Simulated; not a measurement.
# Data sheet: ZnSiP2 (DFT)

ZnSiP$_{2}$:
```
CELL_PARAMETERS angstrom
     -2.68864     2.68864     5.23304
      2.68864    -2.68864     5.23304
      2.68864     2.68864    -5.23304
ATOMIC_POSITIONS crystal
  Zn 0.75000 0.25000 0.50000
  Zn 0.00000 0.00000 0.00000
  Si 0.25000 0.75000 0.50000
  Si 0.50000 0.50000 0.00000
  P  0.14176 0.12500 0.51676
  P  0.60824 0.62500 0.48324
  P  0.37500 0.85824 0.98324
  P  0.87500 0.39176 0.01676
```

Space group I-42d (No. 122), chalcopyrite; conventional cell a = b = 5.3773 Å, c = 10.4661 Å, α = β = γ = 90.00°.

Method: r²SCAN in a plane-wave PAW code. Structure relaxed to zero pressure with the same functional. Other levels are named where they apply.

### Cell and energy

```
Property                                                       Value
-----------------------------------------------------  -------------
Volume per atom                                             18.91 Å³
Density                                                   3.41 g/cm³
Formation energy from the elements (no fitted shifts)  -0.40 eV/atom
```

### Electronic structure

```
Property                                                       Value
----------------------------  --------------------------------------
Band gap                                            1.55 eV (direct)
Valence-band maximum                                            at Γ
Conduction-band minimum                                         at Γ
Electron effective mass        0.25, 0.25, 1.3 mₑ (principal values)
Hole effective mass           0.18, 0.38, 0.38 mₑ (principal values)
HSE06 gap on the r²SCAN cell                                 1.98 eV
```

### Mechanics

```
Quantity                              Result
----------------------------------  --------
Bulk modulus (Birch–Murnaghan fit)  93.5 GPa
Pressure derivative B′                   4.4
```

Measured values beside these (the calculation is for a static lattice, so differences also hold thermal and zero-point effects unless the basis says static lattice):

| quantity | measured | r²SCAN | basis and source |
|---|---|---|---|
| gap (eV) | 2.10 | 1.55; HSE06 1.98 | single crystal, optical; temperature not stated; as given in Aaron D. Martinez, Emily L. Warren, Prashun Gorai et al., Energy & Environmental Science (2015), arXiv:1506.05371 |
| a (Å) | 5.399 | 5.377 | room temperature; 293 K; as given in Aaron D. Martinez, Emily L. Warren, Prashun Gorai et al., Energy & Environmental Science (2015), arXiv:1506.05371 |
| c (Å) | 10.450 | 10.466 | room temperature; 293 K; as given in Aaron D. Martinez, Emily L. Warren, Prashun Gorai et al., Energy & Environmental Science (2015), arXiv:1506.05371 |

Symmetry was held in the r²SCAN relaxation. The references are the lowest solids computed at this level, not always the standard phases.

Potentials: the later of the program's two PAW sets.
